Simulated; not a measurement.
Chalcopyrite AgAlS₂ was calculated with RPBE (PAW).

Run with plane-wave cutoff 520 eV, 8×8×8 k mesh, Fermi–Dirac smearing 0.01 eV, no spin polarisation, scalar-relativistic PAW data made under PBE.

Cell (measured lattice):

AgAlS₂ is taken in the tetragonal space group I-42d (No. 122), the chalcopyrite structure, Pearson symbol tI16. Lattice parameters: a = b = 5.7200 Å, c = 10.1300 Å, α = β = γ = 90.00°. Al on 4b has 4 S at 2.263 Å (tetrahedral). Ag on 4a sees 4 S at 2.522 Å (tetrahedral). S on 8d is surrounded by 2 Al at 2.263 Å and 2 Ag at 2.522 Å (tetrahedral). (Neighbours: up to the widest gap in distance over summed covalent radii, below 1.35, at either atom; cation-cation and far metal-metal contacts left out.)
(The calculation used a cell of 8 atoms; values per cell refer to that cell.)

Q: What does this level give for the band gap?

A: 
* **band gap**: 2.10 eV

Measured, for comparison: band gap 3.6 eV (temperature not stated, no zero-point or thermal correction, direct or pseudo-direct at Γ; as tabulated in Ghosh et al. (2024), arXiv:2401.16805).

Note: cell and atoms aren't relaxed at this level (largest force component 0.30 eV/Å, pressure 5.2 GPa).

Spin–orbit coupling is not included.

Cost on a shared machine: around 80 core-seconds (rough).

The program is an electronic-structure code.
